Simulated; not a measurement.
**BNHS (quartet): the correlation ladder at distance B1–S2 = 2.325 Å, cc-pVDZ**

Aim: climb from Hartree-Fock through coupled cluster and multireference methods for BNHS (quartet) at one geometry and basis, and see what each rung misses.

Computed with an electronic-structure code, Gaussian basis. Level: cc-pVDZ, core rule «outside noble gas», up to 7 orbitals frozen.

Plan: UHF; CCSD(T) on ROHF; CCSD(T) on UHF; BCCD(T) on ROHF; CISD; CCSDT(Q) on ROHF; CCSDT(Q) on UHF; CASSCF and MRCISD+Q, 5 electrons in 5 orbitals; CASSCF and NEVPT2, 5 electrons in 5 orbitals; CASSCF and NEVPT2, 11 electrons in 11 orbitals.

42 further runs of the same task are left out: 5 for a known fault of the program, 1 for a mislabelled method, 29 that didn't finish, 7 set aside as unsound or not needed.

### 1 The system

The geometry derives from a PBE0/def2-TZVP stationary point (not a proven minimum). One bond is set to the value named and the two fragments are kept rigid.

4 atoms, charge 0, spin multiplicity 4.

Atoms are counted from 1 here; the program's logs count them from 0.

Bond lengths: S2–N3 1.651 Å, N3–H4 1.029 Å. Angles: S2–N3–H4 104.0°.

In the tables R marks a restricted open-shell determinant and U an unrestricted one; 'pair' is the active space of 5 electrons in 5 orbitals; 'valence' is the active space of 11 electrons in 11 orbitals; energies count from the table's Hartree-Fock row.

### 2 UHF

File in.yaml:

```yaml
crystal:
  periodic: [false, false, false]
  atoms:
    - {symbol: B, position_ang: [0.000000, -0.946591, 1.855534]}
    - {symbol: S, position_ang: [0.000000, 0.492682, 0.029577]}
    - {symbol: N, position_ang: [0.000000, -0.417299, -1.348309]}
    - {symbol: H, position_ang: [0.000000, 0.278512, -2.106500]}
basis:
  gaussian: {orbitals: cc-pVDZ}
magnetization: {spin_polarized: true, initial_magnetization: 3}
hamiltonian: {xc: hf}
output: {orbitals: {seedname: orbitals}}
```

Launch:

```
dft run in.yaml --threads 1 --pin off --events-out ev --progress --plain --max-ram 2393MiB
```

Output:

```text
Functional definition: HF
  name "HF"
  cite "Fock, Z. Phys. 61, 126 (1930) doi:10.1007/BF01340294"
  parent pbe
  exchange = exact_x
  correlation = 0
506 factors; integrals over basis functions are off by at most 1.2e-3 eV
mean field evaluation 1: about -12977.0599 eV, gradient 1.8e1 eV
mean field evaluation 2: about -12977.1331 eV, gradient 1.8e1 eV
mean field evaluation 4: about -12980.0849 eV, gradient 3.8e0 eV
mean field evaluation 8: about -12980.8163 eV, gradient 6.6e-1 eV
mean field evaluation 16: about -12980.8738 eV, gradient 4.1e-4 eV
mean field evaluation 32: about -12980.7744 eV, gradient 2.8e-1 eV
mean field evaluation 64: about -12978.6012 eV, gradient 4.9e-1 eV
mean field evaluation 96: about -12980.8738 eV, gradient 2.7e-2 eV
mean field -12980.87377986 eV, -477.0383126575 hartree, gradient 7.7e-6 eV, S^2 3.848865; 5 other end points of the search recorded, 0 dependent functions left out
reference -12980.87377986 eV, -477.0383126575 hartree; 16, 13 occupied and 35, 38 virtual orbitals, 506 factors
Total energy: -12980.87377986 eV, -477.0383126575 hartree
```

Wall time 6 s (1 thread of AMD EPYC, shared host).

From the report: ⟨S²⟩ of the determinant 3.849 (pure quartet: 3.75).

### 3 CCSD(T) on ROHF

Changes to in.yaml since step 2:

```diff
@@ -9,4 +9,3 @@
   gaussian: {orbitals: cc-pVDZ}
-magnetization: {spin_polarized: true, initial_magnetization: 3}
-hamiltonian: {xc: hf}
-output: {orbitals: {seedname: orbitals}}
+magnetization: {spin_polarized: false, initial_magnetization: 3}
+correlation: {method: ccsd_t, electrons: outside_noble_gas}
```

Same command.

Output (excerpt; [...] marks lines left out):

```text
Functional definition: HF
  name "HF"
  cite "Fock, Z. Phys. 61, 126 (1930) doi:10.1007/BF01340294"
  parent pbe
[...]
506 factors; integrals over basis functions are off by at most 1.2e-3 eV
[...]
mean field -12980.41010620 eV, -477.0212729649 hartree, gradient 8.8e-6 eV, S^2 3.750000; 16 other end points of the search recorded, 0 dependent functions left out
[...]
determinant -12980.41010620 eV, -477.0212729649 hartree, with singles and doubles -12990.32724852 eV, -477.3857212229 hartree
determinant -12980.12151279 eV, -477.0106673528 hartree, with singles and doubles -12989.99018935 eV, -477.3733345272 hartree
determinant -12978.48507336 eV, -476.9505293129 hartree, with singles and doubles -12987.89049351 eV, -477.2961721282 hartree
determinant -12978.26043697 eV, -476.9422740778 hartree, with singles and doubles -12987.60757892 eV, -477.2857752089 hartree
[...]
determinant -12977.29301908 eV, -476.9067221261 hartree, with singles and doubles -12986.63526824 eV, -477.2500434503 hartree
determinant -12977.16939838 eV, -476.9021791490 hartree, with singles and doubles -12987.77148783 eV, -477.2917987500 hartree
determinant -12980.41010620 eV, -477.0212729649 hartree, with singles and doubles -12990.35809349 eV, -477.3868547548 hartree
determinant -12980.12151279 eV, -477.0106673528 hartree, with singles and doubles -12990.01755397 eV, -477.3743401582 hartree
[...]
7 core orbitals not correlated: weight in the atoms' cores, before any rotation towards them, 1.000 or more for the frozen orbitals, at most 0.000 for the correlated occupied ones
reference -12980.41010620 eV, -477.0212729649 hartree; 9, 6 occupied and 35, 38 virtual orbitals, 506 factors
second order -8.48948631 eV of doubles, -0.18885668 eV of singles
cycle   1  -9.94798573 eV  change    1.6e-6 eV  update   2.8e-6
perturbative correction -0.43675841 eV, -0.0160505756 hartree
Total energy: -12990.79485034 eV, -477.4029052731 hartree
```

Run time: 55 s. Hardware: 1 thread of AMD EPYC, shared host.

From the report: correlation -10.3847 eV; T1 0.067; largest double amplitude 0.09.

### 4 CCSD(T) on UHF

Changes to in.yaml since step 3:

```diff
@@ -9,3 +9,3 @@
   gaussian: {orbitals: cc-pVDZ}
-magnetization: {spin_polarized: false, initial_magnetization: 3}
+magnetization: {spin_polarized: true, initial_magnetization: 3}
 correlation: {method: ccsd_t, electrons: outside_noble_gas}
```

Launched as before.

Output (excerpt; [...] marks lines left out):

```text
Functional definition: HF
  name "HF"
  cite "Fock, Z. Phys. 61, 126 (1930) doi:10.1007/BF01340294"
  parent pbe
[...]
506 factors; integrals over basis functions are off by at most 1.2e-3 eV
[...]
mean field -12980.87377986 eV, -477.0383126575 hartree, gradient 2.5e-6 eV, S^2 3.848865; 9 other end points of the search recorded, 0 dependent functions left out
determinant -12980.87377986 eV, -477.0383126575 hartree, with singles and doubles -12990.39544118 eV, -477.3882272571 hartree
determinant -12980.59870216 eV, -477.0282037387 hartree, with singles and doubles -12990.05519131 eV, -477.3757233052 hartree
determinant -12978.84597609 eV, -476.9637922435 hartree, with singles and doubles -12987.89562943 eV, -477.2963608697 hartree
determinant -12978.63083474 eV, -476.9558859448 hartree, with singles and doubles -12987.60224038 eV, -477.2855790211 hartree
determinant -12980.87377986 eV, -477.0383126575 hartree, with singles and doubles -12990.40941972 eV, -477.3887409590 hartree
determinant -12980.59870216 eV, -477.0282037387 hartree, with singles and doubles -12990.06962158 eV, -477.3762536078 hartree
7 core orbitals not correlated: weight in the atoms' cores, before any rotation towards them, 1.000 or more for the frozen orbitals, at most 0.000 for the correlated occupied ones
reference -12980.87377986 eV, -477.0383126575 hartree; 9, 6 occupied and 35, 38 virtual orbitals, 506 factors
second order -8.18262478 eV of doubles, -0.00000000 eV of singles
cycle   1  -9.53563383 eV  change    6.0e-6 eV  update   5.1e-6
perturbative correction -0.38652244 eV, -0.0142044376 hartree
Total energy: -12990.79593612 eV, -477.4029451748 hartree
```

Run time: 31 s. Hardware: 1 thread of AMD EPYC, shared host.

From the report: ⟨S²⟩ of the determinant 3.849 (pure quartet: 3.75); correlation -9.9222 eV; T1 0.047; largest double amplitude 0.08.

### 5 BCCD(T) on ROHF

Changes to in.yaml since step 4:

```diff
@@ -9,3 +9,3 @@
   gaussian: {orbitals: cc-pVDZ}
-magnetization: {spin_polarized: true, initial_magnetization: 3}
-correlation: {method: ccsd_t, electrons: outside_noble_gas}
+magnetization: {spin_polarized: false, initial_magnetization: 3}
+correlation: {method: bccd_t, electrons: outside_noble_gas}
```

The command is unchanged.

Output (excerpt; [...] marks lines left out):

```text
Functional definition: HF
  name "HF"
  cite "Fock, Z. Phys. 61, 126 (1930) doi:10.1007/BF01340294"
  parent pbe
[...]
506 factors; integrals over basis functions are off by at most 1.2e-3 eV
[...]
mean field -12980.41010620 eV, -477.0212729649 hartree, gradient 8.8e-6 eV, S^2 3.750000; 16 other end points of the search recorded, 0 dependent functions left out
[...]
determinant -12980.41010620 eV, -477.0212729649 hartree, with singles and doubles -12990.32724852 eV, -477.3857212229 hartree
determinant -12980.12151279 eV, -477.0106673528 hartree, with singles and doubles -12989.99018935 eV, -477.3733345272 hartree
determinant -12978.48507336 eV, -476.9505293129 hartree, with singles and doubles -12987.89049351 eV, -477.2961721282 hartree
determinant -12978.26043697 eV, -476.9422740778 hartree, with singles and doubles -12987.60757892 eV, -477.2857752089 hartree
[...]
determinant -12977.16939838 eV, -476.9021791490 hartree, with singles and doubles -12987.77148783 eV, -477.2917987500 hartree
determinant -12980.41010620 eV, -477.0212729649 hartree, with singles and doubles -12990.35809349 eV, -477.3868547548 hartree
determinant -12980.12151279 eV, -477.0106673528 hartree, with singles and doubles -12990.01755397 eV, -477.3743401582 hartree
[...]
7 core orbitals not correlated: weight in the atoms' cores, before any rotation towards them, 1.000 or more for the frozen orbitals, at most 0.000 for the correlated occupied ones
reference -12980.41010620 eV, -477.0212729649 hartree; 9, 6 occupied and 35, 38 virtual orbitals, 506 factors
second order -8.48948631 eV of doubles, -0.18885668 eV of singles
cycle   1  -9.93624506 eV  change    1.2e-2 eV  update   4.7e-2
[...]
cycle  14  -9.95124080 eV  change   -2.1e-7 eV  update   1.2e-5
perturbative correction -0.44591152 eV, -0.0163869462 hartree
Total energy: -12990.80725852 eV, -477.4033612652 hartree
```

It took 51 s on 1 thread of AMD EPYC, shared host.

From the report: correlation -10.3972 eV; largest double amplitude 0.09.

### 6 CISD

Changes to in.yaml since step 5:

```diff
@@ -10,2 +10,2 @@
 magnetization: {spin_polarized: false, initial_magnetization: 3}
-correlation: {method: bccd_t, electrons: outside_noble_gas}
+correlation: {active_space: {ras: {orbitals: [6, 3, 35], electrons: 15, max_holes: 2, max_particles: 2}, fixed_orbitals: true}}
```

Launched as before.

Output (excerpt; [...] marks lines left out):

```text
Functional definition: HF
  name "HF"
  cite "Fock, Z. Phys. 61, 126 (1930) doi:10.1007/BF01340294"
  parent pbe
[...]
506 factors; integrals over basis functions are off by at most 1.2e-3 eV
[...]
mean field -12980.41010620 eV, -477.0212729649 hartree, gradient 8.8e-6 eV, S^2 3.750000; 12 other end points of the search recorded, 0 dependent functions left out
reference -12980.41010620 eV, -477.0212729649 hartree; 16, 13 occupied and 35, 38 virtual orbitals, 506 factors
state -12989.11619761 eV, -477.3412159229 hartree
Total energy: -12989.11619761 eV, -477.3412159229 hartree
```

Run time: 1.9 min. Hardware: 1 thread of AMD EPYC, shared host.

From the report: 293,138 determinants.

### 7 CCSDT(Q) on ROHF

Changes to in.yaml since step 6:

```diff
@@ -10,2 +10,2 @@
 magnetization: {spin_polarized: false, initial_magnetization: 3}
-correlation: {active_space: {ras: {orbitals: [6, 3, 35], electrons: 15, max_holes: 2, max_particles: 2}, fixed_orbitals: true}}
+correlation: {method: ccsdt_q, electrons: outside_noble_gas}
```

Same command.

Output (excerpt; [...] marks lines left out):

```text
Functional definition: HF
  name "HF"
  cite "Fock, Z. Phys. 61, 126 (1930) doi:10.1007/BF01340294"
  parent pbe
[...]
981 factors; integrals over basis functions are off by at most 1.9e-7 eV
[...]
mean field -12980.41022874 eV, -477.0212774681 hartree, gradient 8.7e-6 eV, S^2 3.750000; 16 other end points of the search recorded, 0 dependent functions left out
[...]
determinant -12980.41022874 eV, -477.0212774681 hartree, with singles and doubles -12990.32737750 eV, -477.3857259629 hartree
determinant -12980.12163740 eV, -477.0106719319 hartree, with singles and doubles -12989.99032148 eV, -477.3733393827 hartree
determinant -12978.48520342 eV, -476.9505340924 hartree, with singles and doubles -12987.89062718 eV, -477.2961770405 hartree
determinant -12978.26056750 eV, -476.9422788746 hartree, with singles and doubles -12987.60771438 eV, -477.2857801867 hartree
[...]
determinant -12977.16952764 eV, -476.9021838992 hartree, with singles and doubles -12987.77161823 eV, -477.2918035421 hartree
determinant -12980.41022874 eV, -477.0212774681 hartree, with singles and doubles -12990.35822256 eV, -477.3868594980 hartree
determinant -12980.12163740 eV, -477.0106719319 hartree, with singles and doubles -12990.01768589 eV, -477.3743450064 hartree
[...]
7 core orbitals not correlated: weight in the atoms' cores, before any rotation towards them, 1.000 or more for the frozen orbitals, at most 0.000 for the correlated occupied ones
reference -12980.41022874 eV, -477.0212774681 hartree; 9, 6 occupied and 35, 38 virtual orbitals, 981 factors
second order -8.48952101 eV of doubles, -0.18885819 eV of singles
cycle   1  -9.22538423 eV  change   -5.4e-1 eV  update   1.3e-1
[...]
cycle  26  -10.45246212 eV  change    6.2e-7 eV  update   1.2e-6
perturbative correction -0.04965011 eV, -0.0018246077 hartree
Total energy: -12990.91234096 eV, -477.4072229737 hartree
```

Wall time 5.7 min (1 thread of AMD EPYC, shared host); peak memory 1 GiB.

From the report: correlation -10.5021 eV; T1 0.077; largest double amplitude 0.12.

[end of part 1 of 2]
